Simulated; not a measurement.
Bi$_{2}$Te$_{3}$ (R-3m): measured values beside static-lattice DFT from the program (plane waves, PAW), each functional on its own relaxed cell.

Basis and source of the measured values:
- a, c: temperature not stated; as given in Xin Luo, Michael B. Sullivan, Su Ying Quek, Physical Review B (2012), arXiv:1308.1523
- B₀: temperature not stated; sources disagree; as given in Cormac Toher, Corey Oses, Jose J. Plata et al., Physical Review Materials (2017), arXiv:1611.05714
- K_Hill: temperature not stated; as given in Cormac Toher, Corey Oses, Jose J. Plata et al., Physical Review Materials (2017), arXiv:1611.05714
- C11, C12, C13, C33, C44: temperature not stated; as given in arXiv:1811.08464
- ΔH_f: room temperature; 298 K; as given in Amanda Wang, Ryan Kingsbury, Matthew McDermott et al., Scientific Reports (2021), doi:10.1038/s41598-021-94550-5

```tsv
quantity	measured	LDA	PBE+D3(BJ)	r²SCAN+D4
a (Å)	4.386	4.354	?	4.402
c (Å)	30.497	29.870	?	31.602
B₀ (GPa)	37.0	37.9	?	23.4
K_Hill (GPa)	37.0	42.2	–	27.4
C11 (GPa)	68.5	80.5	–	68.0
C12 (GPa)	21.8	21.0	–	18.1
C13 (GPa)	27.0	30.9	–	16.7
C33 (GPa)	47.7	55.9	–	28.8
C44 (GPa)	27.4	37.2	–	17.5
ΔH_f (eV/atom)	-0.16	-0.21	?	-0.27
```

Fill in the missing entries.


- a (Å), PBE+D3(BJ): 4.387
- c (Å), PBE+D3(BJ): 30.286
- B₀ (GPa), PBE+D3(BJ): 34.4
- ΔH_f (eV/atom), PBE+D3(BJ): -0.23

Computed B₀ comes from energies at volumes from 0.91 to 1.09 times the relaxed one, K_Hill from the elastic constants. In a layered crystal, which softens quickly as the layers part, such a wide fit is uncertain by several GPa, as LDA's 37.9 against 42.2 shows, so a close match of B₀ with the measured value means little.

Where the basis is not the static lattice, differences also hold thermal and zero-point effects, which the calculations leave out.

Bi2Te3 is built of weakly bound layers. LDA was run without a dispersion correction; it still binds the layers, though it doesn't describe dispersion itself. All cells were relaxed under the symmetry of their starts (and spin orders); stability against distortions was not tested throughout. Scalar-relativistic: spin–orbit coupling is off unless named, which matters more the heavier the elements.

Potentials: the earlier of the program's two PAW sets. The files were generated under PBE; for other functionals the program regenerates the frozen cores, and for LDA and PBEsol the local potential too.

The program is a plane-wave DFT code.

Formation energies count from the lowest solids of the elements computed at the same level, not from gases.
